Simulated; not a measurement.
# AlP (singlet): from Hartree-Fock to the top rungs at distance Al1–P2 = 1.903 Å, cc-pVDZ, part 2 of 2

Gaussian basis; cc-pVDZ, core rule «outside noble gas», up to 10 orbitals frozen. The steps go on from the part before.

## 7. CCSDT(Q) on RHF

Contents of in.yaml:

```yaml
crystal:
  periodic: [false, false, false]
  atoms:
    - {symbol: Al, position_ang: [0.000000, 0.000000, 0.000000]}
    - {symbol: P, position_ang: [0.000000, 0.000000, 1.903000]}
basis:
  gaussian: {orbitals: cc-pVDZ}
magnetization: {spin_polarized: false}
correlation: {method: ccsdt_q, electrons: outside_noble_gas}
```

Command:

```sh
dft run in.yaml --threads 1 --pin off --events-out ev --progress --plain --max-ram 2393MiB
```

Output (excerpt; [...] marks lines left out):

```text
Functional definition: HF
  name "HF"
  cite "Fock, Z. Phys. 61, 126 (1930) doi:10.1007/BF01340294"
  parent pbe
[...]
663 factors; integrals over basis functions are off by at most 1.1e-7 eV
[...]
mean field -15850.99027104 eV, -582.5131482736 hartree, gradient 3.1e-6 eV, S^2 0.000000; 7 other end points of the search recorded, 0 dependent functions left out; unrestricted orbitals would lower it
determinant -15850.99027104 eV, -582.5131482736 hartree, with singles and doubles -15856.34777252 eV, -582.7100328215 hartree
determinant -15849.79490121 eV, -582.4692192425 hartree, with singles and doubles -15854.41622031 eV, -582.6390495870 hartree
10 core orbitals not correlated: weight in the atoms' cores, before any rotation towards them, 1.000 or more for the frozen orbitals, at most 0.000 for the correlated occupied ones
reference -15850.99027104 eV, -582.5131482736 hartree; 4, 4 occupied and 22, 22 virtual orbitals, 663 factors
second order -4.90934203 eV of doubles, -0.00000000 eV of singles
cycle   1  -4.97507921 eV  change   -6.6e-2 eV  update   1.4e-1
[...]
cycle  19  -5.76458960 eV  change   -3.8e-7 eV  update   2.3e-7
perturbative correction -0.04906048 eV, -0.0018029392 hartree
Total energy: -15856.80392112 eV, -582.7267959735 hartree
```

Run time: 2 s. Hardware: 1 thread of Arm Neoverse V1, shared host.

From the report: correlation -5.8137 eV; T1 0.035; largest double amplitude 0.21.

## 8. CCSDT(Q) on UHF

Edit in.yaml of step 7 so:

```diff
@@ -7,3 +7,3 @@
   gaussian: {orbitals: cc-pVDZ}
-magnetization: {spin_polarized: false}
+magnetization: {spin_polarized: true, initial_magnetization: 0}
 correlation: {method: ccsdt_q, electrons: outside_noble_gas}
```

Same command.

Output (excerpt; [...] marks lines left out):

```text
Functional definition: HF
  name "HF"
  cite "Fock, Z. Phys. 61, 126 (1930) doi:10.1007/BF01340294"
  parent pbe
[...]
663 factors; integrals over basis functions are off by at most 1.1e-7 eV
[...]
mean field -15852.21096657 eV, -582.5580080071 hartree, gradient 1.5e-6 eV, S^2 1.041526; 24 other end points of the search recorded, 0 dependent functions left out
determinant -15852.21096657 eV, -582.5580080071 hartree, with singles and doubles -15856.30557686 eV, -582.7084821597 hartree
determinant -15851.51511970 eV, -582.5324361062 hartree, with singles and doubles -15856.22592401 eV, -582.7055549714 hartree
determinant -15851.13502216 eV, -582.5184677792 hartree, with singles and doubles -15855.20507554 eV, -582.6680394820 hartree
determinant -15850.99027104 eV, -582.5131482736 hartree, with singles and doubles -15856.34738357 eV, -582.7100185281 hartree
[...]
determinant -15852.21096657 eV, -582.5580080071 hartree, with singles and doubles -15856.30956458 eV, -582.7086287055 hartree
determinant -15851.51511970 eV, -582.5324361062 hartree, with singles and doubles -15856.27280745 eV, -582.7072779061 hartree
determinant -15850.99027104 eV, -582.5131482736 hartree, with singles and doubles -15856.34687127 eV, -582.7099997011 hartree
[...]
10 core orbitals not correlated: weight in the atoms' cores, before any rotation towards them, 1.000 or more for the frozen orbitals, at most 0.000 for the correlated occupied ones
reference -15850.99027104 eV, -582.5131482736 hartree; 4, 4 occupied and 22, 22 virtual orbitals, 663 factors
second order -4.90934192 eV of doubles, -0.00000000 eV of singles
cycle   1  -4.97507913 eV  change   -6.6e-2 eV  update   1.4e-1
[...]
cycle  18  -5.76458948 eV  change   -2.8e-7 eV  update   4.9e-7
perturbative correction -0.04906046 eV, -0.0018029385 hartree
Total energy: -15856.80392098 eV, -582.7267959682 hartree
```

Wall time 14 s (1 thread of Arm Neoverse V1, shared host).

From the report: ⟨S²⟩ of the determinant 0.000 (pure singlet: 0.00); correlation -5.8136 eV; T1 0.035; largest double amplitude 0.21.

## 9. CCSDTQ on RHF

Contents of in.yaml:

```yaml
crystal:
  periodic: [false, false, false]
  atoms:
    - {symbol: Al, position_ang: [0.000000, 0.000000, 0.000000]}
    - {symbol: P, position_ang: [0.000000, 0.000000, 1.903000]}
basis:
  gaussian: {orbitals: cc-pVDZ}
magnetization: {spin_polarized: false}
correlation: {method: ccsdtq, electrons: outside_noble_gas}
```

Launched as before.

Output (excerpt; [...] marks lines left out):

```text
Functional definition: HF
  name "HF"
  cite "Fock, Z. Phys. 61, 126 (1930) doi:10.1007/BF01340294"
  parent pbe
[...]
663 factors; integrals over basis functions are off by at most 1.1e-7 eV
[...]
mean field -15850.99027104 eV, -582.5131482736 hartree, gradient 3.1e-6 eV, S^2 0.000000; 7 other end points of the search recorded, 0 dependent functions left out; unrestricted orbitals would lower it
determinant -15850.99027104 eV, -582.5131482736 hartree, with singles and doubles -15856.34777252 eV, -582.7100328215 hartree
determinant -15849.79490121 eV, -582.4692192425 hartree, with singles and doubles -15854.41622031 eV, -582.6390495870 hartree
10 core orbitals not correlated: weight in the atoms' cores, before any rotation towards them, 1.000 or more for the frozen orbitals, at most 0.000 for the correlated occupied ones
reference -15850.99027104 eV, -582.5131482736 hartree; 4, 4 occupied and 22, 22 virtual orbitals, 663 factors
second order -4.90934203 eV of doubles, -0.00000000 eV of singles
cycle   1  -4.97507921 eV  change   -6.6e-2 eV  update   1.4e-1
[...]
cycle  21  -5.80454667 eV  change    1.3e-8 eV  update   3.4e-7
Total energy: -15856.79481771 eV, -582.7264614294 hartree
```

Run time: 28 s. Hardware: 1 thread of Arm Neoverse V1, shared host; peak memory 0.26 GiB.

From the report: correlation -5.8045 eV; T1 0.034; largest double amplitude 0.22.

## 10. CASSCF and MRCISD+Q, 2 electrons in 2 orbitals

Edit in.yaml of step 9 so:

```diff
@@ -7,3 +7,2 @@
   gaussian: {orbitals: cc-pVDZ}
-magnetization: {spin_polarized: false}
-correlation: {method: ccsdtq, electrons: outside_noble_gas}
+correlation: {method: fic_mrcisd_q, electrons: outside_noble_gas, active_space: {window: {electrons: 2, orbitals: 2}}}
```

Same command.

Output (excerpt; [...] marks lines left out):

```text
Functional definition: HF
  name "HF"
  cite "Fock, Z. Phys. 61, 126 (1930) doi:10.1007/BF01340294"
  parent pbe
[...]
374 factors; integrals over basis functions are off by at most 9.2e-4 eV
[...]
mean field -15850.99021086 eV, -582.5131460621 hartree, gradient 2.0e-6 eV, S^2 0.000000; 7 other end points of the search recorded, 0 dependent functions left out; unrestricted orbitals would lower it
reference -15850.99021086 eV, -582.5131460621 hartree; 14, 14 occupied and 22, 22 virtual orbitals, 374 factors
state -15851.94130525 eV, -582.5480981364 hartree
contracted CI cycle   1: correlation 0.00000000 eV, 0.0000000000 hartree, residual 1.32e1 eV
contracted CI cycle   2: correlation -3.88053131 eV, -0.1426068953 hartree, residual 2.53e0 eV
contracted CI cycle   3: correlation -4.06511231 eV, -0.1493901218 hartree, residual 9.18e-1 eV
contracted CI cycle   4: correlation -4.09203657 eV, -0.1503795704 hartree, residual 3.51e-1 eV
contracted CI cycle   5: correlation -4.09667733 eV, -0.1505501152 hartree, residual 1.71e-1 eV
contracted CI cycle   6: correlation -4.09786701 eV, -0.1505938349 hartree, residual 9.22e-2 eV
contracted CI cycle   7: correlation -4.09821638 eV, -0.1506066741 hartree, residual 4.54e-2 eV
contracted CI cycle   8: correlation -4.09828865 eV, -0.1506093298 hartree, residual 1.70e-2 eV
contracted CI cycle   9: correlation -4.09829755 eV, -0.1506096569 hartree, residual 6.05e-3 eV
contracted CI cycle  10: correlation -4.09829876 eV, -0.1506097013 hartree, residual 2.47e-3 eV
contracted CI cycle  11: correlation -4.09829901 eV, -0.1506097108 hartree, residual 1.29e-3 eV
state -15851.94130525 eV, -582.5480981364 hartree; corrected -15856.54941435 eV, -582.7174430220 hartree
Total energy: -15856.54941435 eV, -582.7174430220 hartree
```

Run time: 1.9 s. Hardware: 1 thread of Arm Neoverse V1, shared host.

From the report: 4 determinants; active occupations 1.72, 0.28.

## 11. CASSCF and NEVPT2, 2 electrons in 2 orbitals

Contents of in.yaml:

```yaml
crystal:
  periodic: [false, false, false]
  atoms:
    - {symbol: Al, position_ang: [0.000000, 0.000000, 0.000000]}
    - {symbol: P, position_ang: [0.000000, 0.000000, 1.903000]}
basis:
  gaussian: {orbitals: cc-pVDZ}
correlation: {method: sc_nevpt2, electrons: outside_noble_gas, active_space: {window: {electrons: 2, orbitals: 2}}}
```

The command is unchanged.

Output:

```text
Functional definition: HF
  name "HF"
  cite "Fock, Z. Phys. 61, 126 (1930) doi:10.1007/BF01340294"
  parent pbe
  exchange = exact_x
  correlation = 0
374 factors; integrals over basis functions are off by at most 9.2e-4 eV
mean field evaluation 1: about -15849.2829 eV, gradient 1.8e1 eV
mean field evaluation 2: about -15849.2885 eV, gradient 1.8e1 eV
mean field evaluation 4: about -15850.9853 eV, gradient 7.5e-1 eV
mean field evaluation 8: about -15850.9902 eV, gradient 5.8e-4 eV
mean field evaluation 16: about -15849.7948 eV, gradient 1.3e-4 eV
mean field evaluation 32: about -15850.3826 eV, gradient 6.8e0 eV
mean field -15850.99021086 eV, -582.5131460621 hartree, gradient 2.0e-6 eV, S^2 0.000000; 7 other end points of the search recorded, 0 dependent functions left out; unrestricted orbitals would lower it
reference -15850.99021086 eV, -582.5131460621 hartree; 14, 14 occupied and 22, 22 virtual orbitals, 374 factors
state -15851.94130525 eV, -582.5480981364 hartree
state -15851.94130525 eV, -582.5480981364 hartree; corrected -15855.75131861 eV, -582.6881135446 hartree
Total energy: -15855.75131861 eV, -582.6881135446 hartree
```

Wall time 1.8 s (1 thread of Arm Neoverse V1, shared host).

From the report: 4 determinants; active occupations 1.72, 0.28.

## 12. All levels against the top one

The yardstick is RCCSDTQ, where the cluster series has nearly closed. Rows without a time come out of other runs: HF, MP2 and CCSD of CCSD(T), CCSDT of CCSDT(Q), CASSCF and MRCISD of the multireference runs. The times of RCCSD(T) include forces.

Differences are taken before rounding.

| method | energy from the lowest RHF (kJ/mol) | from RCCSDTQ (kJ/mol) | time |
| --- | --- | --- | --- |
| RHF | 0.0 | +560.1 |  |
| UHF | -117.8 | +442.3 | 1.6 s |
| RMP2 | -473.7 | +86.4 |  |
| CISD | -471.0 | +89.1 | 0.96 s |
| RCCSD | -516.8 | +43.2 |  |
| RCCSD(T) | -553.6 | +6.4 | 2.4 s |
| BCCD(T) | -553.4 | +6.7 | 2.2 s |
| RCCSDT | -556.2 | +3.9 |  |
| RCCSDT(Q) | -560.9 | -0.9 | 2 s |
| RCCSDTQ | -560.1 | 0 | 28 s |
| CASSCF pair | -91.8 | +468.3 |  |
| NEVPT2 pair | -459.4 | +100.7 | 1.8 s |
| MRCISD pair | -487.2 | +72.9 |  |
| MRCISD+Q pair | -536.4 | +23.7 | 1.9 s |

Among the levels timed on like hardware and quicker than the yardstick, those that no quicker one beats, quickest first: CISD (0.96 s, +89.1 kJ/mol); MRCISD+Q pair (1.9 s, +23.7 kJ/mol); RCCSDT(Q) (2 s, -0.9 kJ/mol).

Not comparable, so not listed: CCSD(T) on UHF; CCSDT(Q) on UHF (they don't share determinant, frozen orbitals or solution with the rows shown, or repeat one).

## 13. Results

What follows sums up all 2 parts.

```
                         quantity              value
      RCCSDTQ from the RHF energy         -5.8046 eV
                RMP2 from RCCSDTQ       +86.4 kJ/mol
               RCCSD from RCCSDTQ       +43.2 kJ/mol
            RCCSD(T) from RCCSDTQ        +6.4 kJ/mol
           RCCSDT(Q) from RCCSDTQ        -0.9 kJ/mol
         NEVPT2 pair from RCCSDTQ      +100.7 kJ/mol
       MRCISD+Q pair from RCCSDTQ       +23.7 kJ/mol
levels within 1 kcal/mol (43 meV)  RCCSDT, RCCSDT(Q)
                    T1 diagnostic              0.034
```

In words: RCCSD(T) misses by +6.4 kJ/mol, 1.1 % of the correlation energy. Of the multireference levels listed MRCISD+Q pair comes nearest in total energy (+23.7 kJ/mol), which doesn't show that its space is the better one. These misses are within one basis, not against nature.

RCCSDT(Q) reaches 0.9 kJ/mol from the reference in 2 s, where RCCSDTQ took 28 s; the quickest level in the cost chart, CISD, takes 0.96 s and misses by 89.1 kJ/mol.
